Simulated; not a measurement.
# BNH (doublet): from Hartree-Fock to the top rungs at distance B1–H3 = 1.068 Å, 6-31G, part 2 of 2

Gaussian basis; 6-31G, core rule «outside noble gas», up to 2 orbitals frozen. Earlier steps stand in the parts before.

**13. CASSCF and MRCISD+Q, 9 electrons in 9 orbitals**

Contents of in.yaml:

```yaml
crystal:
  periodic: [false, false, false]
  atoms:
    - {symbol: B, position_ang: [0.000000, 0.000000, 0.079221]}
    - {symbol: N, position_ang: [0.000000, 0.000000, -1.226441]}
    - {symbol: H, position_ang: [0.000000, 0.000000, 1.147221]}
basis:
  gaussian: {orbitals: 6-31G}
magnetization: {spin_polarized: false, initial_magnetization: 1}
correlation: {method: fic_mrcisd_q, electrons: outside_noble_gas, active_space: {window: {electrons: 9, orbitals: 9}, shells: [{species: B, l: s, shell: 2}, {species: B, l: p, shell: 2}, {species: H, l: s, shell: 1}, {species: "N", l: s, shell: 2}, {species: "N", l: p, shell: 2}]}}
```

Run with:

```sh
$ dft run in.yaml --threads 1 --pin off --events-out ev --progress --plain --max-ram 2393MiB
```

The log of the run, shortened:

```text
Functional definition: HF
  name "HF"
  cite "Fock, Z. Phys. 61, 126 (1930) doi:10.1007/BF01340294"
  parent pbe
[...]
446 factors; integrals over basis functions are off by at most 7.3e-8 eV
[...]
mean field -2165.70764415 eV, -79.5882879532 hartree, gradient 2.8e-6 eV, S^2 0.750000; 6 other end points of the search recorded, 0 dependent functions left out
reference -2165.70764415 eV, -79.5882879532 hartree; 7, 6 occupied and 13, 14 virtual orbitals, 446 factors
state -2168.62270865 eV, -79.6954145976 hartree
contracted CI cycle   1: correlation 0.00000000 eV, 0.0000000000 hartree, residual 9.63e0 eV
contracted CI cycle   2: correlation -1.30841898 eV, -0.0480835105 hartree, residual 2.10e0 eV
contracted CI cycle   3: correlation -1.36948383 eV, -0.0503276024 hartree, residual 4.86e-1 eV
contracted CI cycle   4: correlation -1.37299903 eV, -0.0504567836 hartree, residual 1.25e-1 eV
contracted CI cycle   5: correlation -1.37321566 eV, -0.0504647446 hartree, residual 3.16e-2 eV
contracted CI cycle   6: correlation -1.37322981 eV, -0.0504652647 hartree, residual 7.93e-3 eV
contracted CI cycle   7: correlation -1.37323065 eV, -0.0504652955 hartree, residual 1.79e-3 eV
contracted CI cycle   8: correlation -1.37323069 eV, -0.0504652971 hartree, residual 4.44e-4 eV
state -2168.62270865 eV, -79.6954145976 hartree; corrected -2170.02780896 eV, -79.7470510816 hartree
Total energy: -2170.02780896 eV, -79.7470510816 hartree
Checks for a lower state left out: starts, orbital_swaps
```

It took 4.8 s on 1 thread of Intel Xeon at 2.80GHz, shared host; peak memory 0.34 GiB.

From the report: 3,960 determinants; active occupations 1.99, 1.98, 1.97, 1.93, 0.98, 0.07, 0.03, 0.03, 0.01.

**14. CASSCF and NEVPT2, 9 electrons in 9 orbitals**

Contents of in.yaml:

```yaml
crystal:
  periodic: [false, false, false]
  atoms:
    - {symbol: B, position_ang: [0.000000, 0.000000, 0.079221]}
    - {symbol: N, position_ang: [0.000000, 0.000000, -1.226441]}
    - {symbol: H, position_ang: [0.000000, 0.000000, 1.147221]}
basis:
  gaussian: {orbitals: 6-31G}
magnetization: {spin_polarized: false, initial_magnetization: 1}
correlation: {method: sc_nevpt2, electrons: outside_noble_gas, active_space: {window: {electrons: 9, orbitals: 9}, shells: [{species: B, l: s, shell: 2}, {species: B, l: p, shell: 2}, {species: H, l: s, shell: 1}, {species: "N", l: s, shell: 2}, {species: "N", l: p, shell: 2}]}}
```

Launched as before.

The log of the run:

```text
Functional definition: HF
  name "HF"
  cite "Fock, Z. Phys. 61, 126 (1930) doi:10.1007/BF01340294"
  parent pbe
  exchange = exact_x
  correlation = 0
446 factors; integrals over basis functions are off by at most 7.3e-8 eV
mean field evaluation 1: about -2164.1618 eV, gradient 2.2e1 eV
mean field evaluation 2: about -2164.1644 eV, gradient 2.2e1 eV
mean field evaluation 4: about -2165.6618 eV, gradient 2.3e0 eV
mean field evaluation 8: about -2165.7075 eV, gradient 9.2e-2 eV
mean field evaluation 16: about -2165.7076 eV, gradient 1.1e-2 eV
mean field evaluation 32: about -2164.5639 eV, gradient 1.0e-4 eV
mean field -2165.70764415 eV, -79.5882879532 hartree, gradient 2.8e-6 eV, S^2 0.750000; 6 other end points of the search recorded, 0 dependent functions left out
reference -2165.70764415 eV, -79.5882879532 hartree; 7, 6 occupied and 13, 14 virtual orbitals, 446 factors
state -2168.62270865 eV, -79.6954145976 hartree
state -2168.62270865 eV, -79.6954145976 hartree; corrected -2169.67344832 eV, -79.7340285682 hartree
Total energy: -2169.67344832 eV, -79.7340285682 hartree
Checks for a lower state left out: starts, orbital_swaps
```

Wall time 3.1 s (1 thread of Intel Xeon at 2.80GHz, shared host).

From the report: 3,960 determinants; active occupations 1.99, 1.98, 1.97, 1.93, 0.98, 0.07, 0.03, 0.03, 0.01.

**15. Full CI**

Contents of in.yaml:

```yaml
crystal:
  periodic: [false, false, false]
  atoms:
    - {symbol: B, position_ang: [0.000000, 0.000000, 0.079221]}
    - {symbol: N, position_ang: [0.000000, 0.000000, -1.226441]}
    - {symbol: H, position_ang: [0.000000, 0.000000, 1.147221]}
basis:
  gaussian: {orbitals: 6-31G}
magnetization: {spin_polarized: false, initial_magnetization: 1}
correlation: {method: fci, electrons: outside_noble_gas}
```

Launched as before.

The log of the run, shortened:

```text
Functional definition: HF
  name "HF"
  cite "Fock, Z. Phys. 61, 126 (1930) doi:10.1007/BF01340294"
  parent pbe
[...]
446 factors; integrals over basis functions are off by at most 7.3e-8 eV
[...]
mean field -2165.70764415 eV, -79.5882879532 hartree, gradient 2.8e-6 eV, S^2 0.750000; 6 other end points of the search recorded, 0 dependent functions left out
[...]
2 core orbitals not correlated: weight in the atoms' cores, before any rotation towards them, 1.000 or more for the frozen orbitals, at most 0.000 for the correlated occupied ones
reference -2165.70764415 eV, -79.5882879532 hartree; 5, 4 occupied and 13, 14 virtual orbitals, 446 factors
state -2170.04003982 eV, -79.7475005575 hartree
Total energy: -2170.04003982 eV, -79.7475005575 hartree
```

Wall time 83 s (1 thread of Intel Xeon at 2.80GHz, shared host); peak memory 0.87 GiB.

From the report: 6,554,240 determinants, symmetry B1.

**16. Full CI in the symmetry of the determinant**

Changes to in.yaml since step 15:

```diff
@@ -7,3 +7,3 @@
 basis:
-  gaussian: {orbitals: 6-31G}
+  gaussian: {orbitals: 6-31G, occupation: {up: {"A1": 5, "B1": 1, "B2": 1}, down: {"A1": 5, "B1": 1}}}
 magnetization: {spin_polarized: false, initial_magnetization: 1}
```

Launched as before.

The log of the run:

```text
Functional definition: HF
  name "HF"
  cite "Fock, Z. Phys. 61, 126 (1930) doi:10.1007/BF01340294"
  parent pbe
  exchange = exact_x
  correlation = 0
446 factors; integrals over basis functions are off by at most 7.3e-8 eV
mean field evaluation 1: about -2164.1618 eV, gradient 2.2e1 eV
mean field evaluation 2: about -2165.6959 eV, gradient 1.3e0 eV
mean field evaluation 4: about -2165.7076 eV, gradient 4.9e-2 eV
mean field evaluation 8: about -2165.7076 eV, gradient 2.9e-6 eV
mean field -2165.70764415 eV, -79.5882879532 hartree, gradient 2.9e-6 eV, S^2 0.750000; 0 other end points of the search recorded, 0 dependent functions left out
mean field evaluation 16: about -2165.7460 eV, gradient 2.5e-1 eV
mean field evaluation 32: about -2164.8473 eV, gradient 8.1e-4 eV
2 core orbitals not correlated: weight in the atoms' cores, before any rotation towards them, 1.000 or more for the frozen orbitals, at most 0.000 for the correlated occupied ones
reference -2165.70764415 eV, -79.5882879532 hartree; 5, 4 occupied and 13, 14 virtual orbitals, 446 factors
state -2170.04003982 eV, -79.7475005574 hartree
Total energy: -2170.04003982 eV, -79.7475005574 hartree
```

Wall time 27 s (1 thread of Intel Xeon at 2.80GHz, shared host); peak memory 0.77 GiB.

From the report: 6,554,240 determinants, symmetry B2.

**17. Natural occupations**

Natural occupations of the FCI state about the gap (report; correlated orbitals 1 to 10): 1.979, 1.973, 1.966, 1.918, 0.980, 0.077, 0.032, 0.030, 0.013, 0.011. The count of effectively unpaired electrons, Σ n²(2 − n)², is 1.06; a single determinant of this spin has 1.

**18. The ladder**

The yardstick is full CI for this spin, exact in this basis with these frozen cores. Rows without a time are mean-field rows or come out of runs for another level: lower rungs of the coupled-cluster runs, CASSCF and MRCISD of the multireference runs, or the Hartree-Fock search. The times of RCCSD(T), UCCSD(T) include forces.

Differences are taken before rounding.

```csv
method,energy from the lowest ROHF (kJ/mol),from FCI (kJ/mol),time
ROHF,0.0,+418.0,
UHF,-5.0,+413.1,
RMP2,-360.8,+57.2,
UMP2,-351.0,+67.0,
CISD,-381.6,+36.4,0.57 s
RCCSD,-402.3,+15.7,
UCCSD,-402.9,+15.2,
RCCSD(T),-414.5,+3.5,0.84 s
UCCSD(T),-414.3,+3.7,0.84 s
BCCD(T),-414.1,+3.9,0.72 s
RCCSDT,-416.7,+1.4,
UCCSDT,-416.7,+1.3,
CISDTQ,-416.5,+1.5,6.5 s
RCCSDT(Q),-417.9,+0.1,3.1 s
UCCSDT(Q),-418.1,-0.1,3.1 s
RCCSDTQ,-417.9,+0.1,33 s
CASSCF pair,-75.6,+342.4,
NEVPT2 pair,-362.4,+55.6,0.3 s
MRCISD pair,-391.0,+27.0,
MRCISD+Q pair,-411.2,+6.8,0.39 s
CASSCF valence,-281.3,+136.8,
NEVPT2 valence,-382.6,+35.4,3.1 s
MRCISD valence,-413.8,+4.3,
MRCISD+Q valence,-416.8,+1.2,4.8 s
FCI,-418.0,0,83 s
```

Among the levels timed on like hardware and quicker than the yardstick, those that no quicker one beats, quickest first: NEVPT2 pair (0.3 s, +55.6 kJ/mol); MRCISD+Q pair (0.39 s, +6.8 kJ/mol); BCCD(T) (0.72 s, +3.9 kJ/mol); RCCSD(T) (0.84 s, +3.5 kJ/mol); RCCSDT(Q) (3.1 s, +0.1 kJ/mol).

**19. What came out**

The summary covers parts 1 to 2.

```
                         quantity                                                                                                 value
          FCI from the ROHF energy                                                                                            -4.3325 eV
                    RMP2 from FCI                                                                                          +57.2 kJ/mol
                    UMP2 from FCI                                                                                          +67.0 kJ/mol
                   RCCSD from FCI                                                                                          +15.7 kJ/mol
                RCCSD(T) from FCI                                                                                           +3.5 kJ/mol
                UCCSD(T) from FCI                                                                                           +3.7 kJ/mol
               RCCSDT(Q) from FCI                                                                                           +0.1 kJ/mol
               UCCSDT(Q) from FCI                                                                                           -0.1 kJ/mol
             NEVPT2 pair from FCI                                                                                          +55.6 kJ/mol
           MRCISD+Q pair from FCI                                                                                           +6.8 kJ/mol
          NEVPT2 valence from FCI                                                                                          +35.4 kJ/mol
levels within 1 kcal/mol (43 meV)  RCCSD(T), UCCSD(T), BCCD(T), RCCSDT, UCCSDT, CISDTQ, RCCSDT(Q), UCCSDT(Q), RCCSDTQ, MRCISD+Q valence
                    T1 diagnostic                                                                                                 0.023
   effectively unpaired electrons                                                                                                  1.06
```

RCCSD(T) misses by +3.5 kJ/mol, 0.8 % of the correlation energy. One determinant dominates. Of the multireference levels listed MRCISD+Q valence comes nearest in total energy (+1.2 kJ/mol), which doesn't show that its space is the better one. These misses are within one basis, not against nature; the frozen cores of restricted and unrestricted runs differ, which can shift their rows.

Levels on UHF freeze UHF's core orbitals, full CI those of ROHF, so the U rows can settle a little off it for that reason alone.

With open shells the CI space here admits some higher excitations, so it is larger than plain CISD.

For cost: RCCSDT(Q) gets within 0.1 kJ/mol in 3.1 s, where FCI took 83 s; the quickest level in the cost chart, NEVPT2 pair, takes 0.3 s and misses by 55.6 kJ/mol.
